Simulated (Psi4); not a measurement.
**A workflow on NO (nitric oxide)**

We compute a structure relaxation (UBP86/pcseg-1), then the harmonic vibrations, then vibrational wavenumbers (UBP86/pcseg-1), then vibrational wavenumbers (UBP86/pcseg-1), then vibrational wavenumbers of NO (nitric oxide). 

Program for the calculation: Psi4 1.11.

1 further run of the same task is left out (it didn't finish).

**Measured values to compare with.**

NIST CCCBDB quotes, for the gas: dipole moment 0.15 D.

How close the calculation comes is told below.

### Step 1. Starting point

NO: 2 atoms, total charge 0, spin state doublet. As SMILES, `[N]=O`. The coordinates come from a GFN2-xTB (4 decimals) relaxation. The run starts from this shape.

Bond lengths: N1–O2 1.155 Å.

### Step 2. A structure relaxation at UBP86/pcseg-1 (density fitting) (run 1)

File no.sdf:

```

     RDKit          3D

  2  1  0  0  0  0  0  0  0  0999 V2000
   -0.4902    0.1794   -0.2473 N   0  0  0  0  0  1  0  0  0  0  0  0
    0.4902   -0.1794    0.2473 O   0  0  0  0  0  1  0  0  0  0  0  0
  2  1  1  0
M  RAD  2   1   3   2   2
M  END
$$$$
```

File run_ase.py:

```python
import numpy as np
from ase.calculators.psi4 import Psi4
from ase.io import read
from ase.optimize import BFGS

a = read('no.sdf')
calc = Psi4(atoms=a, method='bp86', basis='pcseg-1', memory='1600MB', num_threads=1, charge=0, multiplicity=2, label='calc', reference='uks')
calc.psi4.set_options({'level_shift': 0.3, 'level_shift_cutoff': 1e-09, 'd_convergence': 1e-06, 'maxiter': 150})
a.calc = calc

opt = BFGS(a)
done = opt.run(fmax=0.02, steps=40)
print('converged:', done)
for s, p in zip(a.symbols, a.positions):
    print(f'{s:2s} {p[0]:12.6f} {p[1]:12.6f} {p[2]:12.6f}')
```

Command:

```
$ python run_ase.py
```

calc.dat:

```text
[...]
  Running in c1 symmetry.
[...]
  Nuclear repulsion =   25.392469959976683
[...]
  Multiplicity = 2
[...]
  Nalpha       = 8
  Nbeta        = 7
[...]
    Number of basis functions: 28
[...]
   @DF-UKS iter   1:  -129.84172104804711   -2.81738e-01   9.69801e-03 ADIIS/DIIS/SHIFT
[...]
   @DF-UKS iter  12:  -129.87592541066508   -2.59774e-09   5.27624e-07 DIIS/SHIFT
[...]
   @S^2 Observed:                7.514429452E-01
[...]
    Orbital Energies [Eh]
    ---------------------
    Alpha Occupied:
       1A    -18.903264     2A    -14.134090     3A     -1.153412
       4A     -0.624505     5A     -0.470015     6A     -0.468883
       7A     -0.430242     8A     -0.169490
    Alpha Virtual:
       9A      0.140083    10A      0.538558    11A      0.833956
      12A      0.843144    13A      0.859077    14A      0.935888
      15A      0.993333    16A      1.044620    17A      1.049134
      18A      1.821823    19A      1.903595    20A      1.908842
      21A      1.961223    22A      1.964939    23A      2.430612
      24A      2.433048    25A      2.720718    26A      3.064849
[...]
  @DF-UKS Final Energy:  -129.87592541066508
   => Energetics <=
    Nuclear Repulsion Energy =             25.3924699599766832
    One-Electron Energy =                -227.1355666608007482
    Two-Electron Energy =                  87.2088680411795707
    DFT Exchange-Correlation Energy =     -15.3416967510205815
    Empirical Dispersion Energy =           0.0000000000000000
    VV10 Nonlocal Energy =                  0.0000000000000000
    Total Energy =                       -129.8759254106650758
[...]
 Multipole Moments:
 ------------------------------------------------------------------------------------
     Multipole            Electronic (a.u.)      Nuclear  (a.u.)        Total (a.u.)
 ------------------------------------------------------------------------------------
 L = 1.  Multiply by 2.5417464519 to convert [e a0] to [Debye]
 Dipole X            :          0.0188481            0.0037553            0.0226034
 Dipole Y            :         -0.0068979           -0.0013744           -0.0082722
 Dipole Z            :          0.0095086            0.0018945            0.0114031
 Magnitude           :                                                    0.0266341
[...]
  -Total Gradient:
     Atom            X                  Y                   Z
    ------   -----------------  -----------------  -----------------
       1        0.000145747470    -0.000053339637     0.000073527831
       2       -0.000156991516     0.000057454655    -0.000079200316
[...]
```

The script printed:

```text
Step     Time          Energy          fmax
BFGS:    0 hh:mm:ss    -3534.096774        1.224217
BFGS:    1 hh:mm:ss    -3534.079217        2.082907
BFGS:    2 hh:mm:ss    -3534.103881        0.102417
BFGS:    3 hh:mm:ss    -3534.103942        0.009512
converged: True
N     -0.495201     0.181230    -0.249823
O      0.495220    -0.181237     0.249833
```

Run time: 8.4 s. Hardware: 1 thread of Intel Xeon Platinum 8259CL at 2.50GHz (Skylake/Cascade Lake), shared host; peak memory 0.27 GiB.

The path in brief:

| step | energy from the first frame kept (eV) | largest force (eV/Å) |
| --- | --- | --- |
| 0 | 0.0000 | 1.2242 |
| 1 | 0.0176 | 2.0829 |
| 2 | -0.0071 | 0.1024 |
| 3 | -0.0072 | 0.0095 |

After the run. Bond lengths: N1–O2 1.167 Å.

### Step 3. Vibrational wavenumbers at UBP86/pcseg-1 (density fitting) (run 2)

File no_ase.py:

```python
import numpy as np
from ase.calculators.psi4 import Psi4
from ase import Atoms
from ase.vibrations import Vibrations

mol = Atoms(['N', 'O'], positions=[
    [-0.495543, 0.181356, -0.249996],
    [0.494878, -0.181112, 0.249660],
])
calc = Psi4(atoms=mol, method='bp86', basis='pcseg-1', memory='1600MB', num_threads=1, charge=0, multiplicity=2, label='calc', reference='uks')
mol.calc = calc

vib = Vibrations(mol, delta=0.02)
vib.run()
vib.summary()
```

Command:

```
$ python no_ase.py
```

calc.dat:

```text
gradient() will perform analytic gradient computation.

   => Loading Basis Set <=

    Name: PCSEG-1
    Role: ORBITAL
    Keyword: BASIS

         ---------------------------------------------------------
                                   SCF
                              UKS Reference
                        1 Threads,   1525 MiB Core
         ---------------------------------------------------------

  ==> Geometry <==

    Molecular point group: c1
    Full point group: C_inf_v

    Geometry (in Angstrom), charge = 0, multiplicity = 2:

[... 138 lines left out ...]
                           Total Energy        Delta E     RMS |[F,P]|
[... 4 lines left out ...]
   @DF-UKS iter   3:  -129.86365791103987   -1.75357e-02   6.24292e-03 ADIIS/DIIS
[... 3 lines left out ...]
   @DF-UKS iter   7:  -129.87542821045309   -1.36855e-07   3.84311e-06 DIIS
[... 4 lines left out ...]
   @DF-UKS iter  92:  -129.87542822872658   -4.24336e-11   4.03090e-08 DIIS
[... 3 lines left out ...]
   @DF-UKS iter  96:  -129.87542817190612    4.75440e-08   2.93780e-07 DIIS
[... 3 lines left out ...]
   @DF-UKS iter 100:  -129.87542822004406    3.18326e-08   7.69281e-08 DIIS
[... 1 line left out ...]
PsiException: Could not converge SCF iterations in 100 iterations.

  Failed to converge.
```

Standard output:

```text
Traceback (most recent call last):
  File "no_ase.py", line 14, in <module>
    vib.run()
psi4.driver.p4util.exceptions.SCFConvergenceError: Could not converge SCF iterations in 100 iterations.
```

Run time: 14 s. Hardware: 1 thread of Intel Xeon Platinum 8259CL at 2.50GHz (Skylake/Cascade Lake), shared host; peak memory 0.28 GiB.

The run stopped without converging.

### Step 4. Vibrational wavenumbers at UBP86/pcseg-1 (density fitting, mom start 5) (run 3)

Changes to no_ase.py since step 3:

```diff
@@ -10,2 +10,3 @@
 calc = Psi4(atoms=mol, method='bp86', basis='pcseg-1', memory='1600MB', num_threads=1, charge=0, multiplicity=2, label='calc', reference='uks')
+calc.psi4.set_options({'mom_start': 5, 'maxiter': 100})
 mol.calc = calc
```

Command:

```
$ python no_ase.py
```

calc.dat:

```text
gradient() will perform analytic gradient computation.

   => Loading Basis Set <=

    Name: PCSEG-1
    Role: ORBITAL
    Keyword: BASIS

         ---------------------------------------------------------
                                   SCF
                              UKS Reference
                        1 Threads,   1525 MiB Core
         ---------------------------------------------------------

  ==> Geometry <==

    Molecular point group: c1
    Full point group: C_inf_v

    Geometry (in Angstrom), charge = 0, multiplicity = 2:

[... 138 lines left out ...]
                           Total Energy        Delta E     RMS |[F,P]|
[... 4 lines left out ...]
   @DF-UKS iter   3:  -129.86365791103987   -1.75357e-02   6.24292e-03 ADIIS/DIIS
[... 3 lines left out ...]
   @DF-UKS iter   7:  -129.87542821045309   -1.36855e-07   3.84311e-06 DIIS/MOM
[... 4 lines left out ...]
   @DF-UKS iter  92:  -129.87542822872658   -4.24336e-11   4.03090e-08 DIIS/MOM
[... 3 lines left out ...]
   @DF-UKS iter  96:  -129.87542817190612    4.75440e-08   2.93780e-07 DIIS/MOM
[... 3 lines left out ...]
   @DF-UKS iter 100:  -129.87542822004406    3.18326e-08   7.69281e-08 DIIS/MOM
[... 1 line left out ...]
PsiException: Could not converge SCF iterations in 100 iterations.

  Failed to converge.
```

On the terminal:

```text
Traceback (most recent call last):
  File "no_ase.py", line 15, in <module>
    vib.run()
psi4.driver.p4util.exceptions.SCFConvergenceError: Could not converge SCF iterations in 100 iterations.
```

Wall time 13 s (1 thread of Intel Xeon Platinum 8259CL at 2.50GHz (Skylake/Cascade Lake), shared host); peak memory 0.28 GiB.

The run stopped without converging.

### Step 5. The harmonic vibrations at UBP86/pcseg-1 (density fitting) (run 4)

Changes to no_ase.py since step 4:

```diff
@@ -10,3 +10,3 @@
 calc = Psi4(atoms=mol, method='bp86', basis='pcseg-1', memory='1600MB', num_threads=1, charge=0, multiplicity=2, label='calc', reference='uks')
-calc.psi4.set_options({'mom_start': 5, 'maxiter': 100})
+calc.psi4.set_options({'maxiter': 100, 'soscf': True, 'soscf_start_convergence': 0.001})
 mol.calc = calc
```

Command:

```
$ python no_ase.py
```

calc.dat:

```text
gradient() will perform analytic gradient computation.

   => Loading Basis Set <=

    Name: PCSEG-1
    Role: ORBITAL
    Keyword: BASIS

         ---------------------------------------------------------
                                   SCF
                              UKS Reference
                        1 Threads,   1525 MiB Core
         ---------------------------------------------------------

  ==> Geometry <==

    Molecular point group: c1
    Full point group: C_inf_v

    Geometry (in Angstrom), charge = 0, multiplicity = 2:

[... 138 lines left out ...]
                           Total Energy        Delta E     RMS |[F,P]|
[... 4 lines left out ...]
   @DF-UKS iter   3:  -129.86365791103987   -1.75357e-02   6.24292e-03 ADIIS/DIIS
[... 3 lines left out ...]
   @DF-UKS iter   7:  -129.87542823043469   -1.56837e-07   3.77082e-07 SOKS, nmicro=5
[... 4 lines left out ...]
   @DF-UKS iter  92:  -129.87542836510804   -1.31308e-11   1.52566e-08 SOKS, nmicro=5
[... 3 lines left out ...]
   @DF-UKS iter  96:  -129.87542836516039   -1.29887e-11   1.54127e-08 SOKS, nmicro=5
[... 3 lines left out ...]
   @DF-UKS iter 100:  -129.87542836521160   -1.26761e-11   1.56117e-08 SOKS, nmicro=5
[... 1 line left out ...]
PsiException: Could not converge SCF iterations in 100 iterations.

  Failed to converge.
```

On the terminal:

```text
Traceback (most recent call last):
  File "no_ase.py", line 15, in <module>
    vib.run()
psi4.driver.p4util.exceptions.SCFConvergenceError: Could not converge SCF iterations in 100 iterations.
```

Wall time 96 s (1 thread of Intel Xeon Platinum 8259CL at 2.50GHz (Skylake/Cascade Lake), shared host); peak memory 0.28 GiB.

The iterations ended before the threshold was met.

### Step 6. The harmonic vibrations at UBP86/pcseg-1 (density fitting) (run 5)

Changes to no_ase.py since step 5:

```diff
@@ -10,3 +10,3 @@
 calc = Psi4(atoms=mol, method='bp86', basis='pcseg-1', memory='1600MB', num_threads=1, charge=0, multiplicity=2, label='calc', reference='uks')
-calc.psi4.set_options({'maxiter': 100, 'soscf': True, 'soscf_start_convergence': 0.001})
+calc.psi4.set_options({'maxiter': 200, 'damping_percentage': 30, 'guess': 'sap', 'd_convergence': 1e-06})
 mol.calc = calc
```

Command:

```
$ python no_ase.py
```

calc.dat:

```text
[...]
  Running in c1 symmetry.
[...]
  Nuclear repulsion =   25.204536270150506
[...]
  Multiplicity = 2
[...]
  Nalpha       = 8
  Nbeta        = 7
[...]
    Number of basis functions: 28
[...]
   @DF-UKS iter   1:  -129.79957507801703   -1.29800e+02   1.52440e-02 ADIIS/DIIS
[...]
   @DF-UKS iter  30:  -129.87579408053136    5.79988e-09   6.41219e-08 DIIS/DAMP=30%
[...]
   @S^2 Observed:                7.514754444E-01
[...]
    Orbital Energies [Eh]
    ---------------------
    Alpha Occupied:
       1A    -18.903551     2A    -14.135931     3A     -1.147338
       4A     -0.626195     5A     -0.467142     6A     -0.465940
       7A     -0.430069     8A     -0.172671
    Alpha Virtual:
       9A     -0.163101    10A      0.232188    11A      0.534488
      12A      0.543733    13A      0.552184    14A      0.636218
      15A      0.694346    16A      0.744460    17A      0.748881
      18A      1.516767    19A      1.599249    20A      1.604408
      21A      1.664368    22A      1.668113    23A      2.126962
      24A      2.129375    25A      2.405003    26A      2.753970
[...]
  @DF-UKS Final Energy:  -129.87579408053136
   => Energetics <=
    Nuclear Repulsion Energy =             25.2045362701505056
    One-Electron Energy =                -226.7782369930066579
    Two-Electron Energy =                  87.0313061984764573
    DFT Exchange-Correlation Energy =     -15.3333995561516634
    Empirical Dispersion Energy =           0.0000000000000000
    VV10 Nonlocal Energy =                  0.0000000000000000
    Total Energy =                       -129.8757940805313638
[...]
 Multipole Moments:
 ------------------------------------------------------------------------------------
     Multipole            Electronic (a.u.)      Nuclear  (a.u.)        Total (a.u.)
 ------------------------------------------------------------------------------------
 L = 1.  Multiply by 2.5417464519 to convert [e a0] to [Debye]
 Dipole X            :          0.0120296            0.0037553            0.0157850
 Dipole Y            :         -0.0044025           -0.0013744           -0.0057769
 Dipole Z            :          0.0063117            0.0019704            0.0082821
 Magnitude           :                                                    0.0187385
[...]
  -Total Gradient:
     Atom            X                  Y                   Z
    ------   -----------------  -----------------  -----------------
       1       -0.013438699599     0.004918210105    -0.007051042823
       2        0.013427538925    -0.004914125592     0.007045187020
[...]
```

Standard output:

```text
---------------------
  #    meV     cm^-1
---------------------
  0    5.1i     41.5i
  1    2.8i     22.3i
  2    0.1i      0.5i
  3    0.0       0.2
  4    0.2       1.9
  5  234.8    1894.1
---------------------
Zero-point energy: 0.118 eV
```

Wall time 48 s (1 thread of Intel Xeon Platinum 8259CL at 2.50GHz (Skylake/Cascade Lake), shared host); peak memory 0.34 GiB.

### Step 7. Outcome

| quantity | value |
| --- | --- |
| run 1, UBP86/pcseg-1: total energy at the end | -129.87593 Eh |
| run 1, UBP86/pcseg-1: dipole moment | 0.07 D |
| run 1, UBP86/pcseg-1: HOMO energy (highest over α and β) | -4.61 eV |
| run 1, UBP86/pcseg-1: bond length | 1.167 Å |
| run 1, UBP86/pcseg-1: ⟨S²⟩ | 0.751 |
| run 5, UBP86/pcseg-1: LUMO energy (lowest over α and β) | -4.35 eV |
| run 2, UBP86/pcseg-1 | no result (not converged) |
| run 3, UBP86/pcseg-1 | no result (not converged) |
| run 4, UBP86/pcseg-1 | no result (not converged) |

What this shows: The optimisation (run 1, UBP86/pcseg-1) took 3 steps and changed the energy by -0.007 eV. At UBP86/pcseg-1: Experiment gives 0.15 D for the dipole moment (NIST CCCBDB), so the computed value is 0.08 D (55 %) too low. 3 of the 5 runs did not end normally.
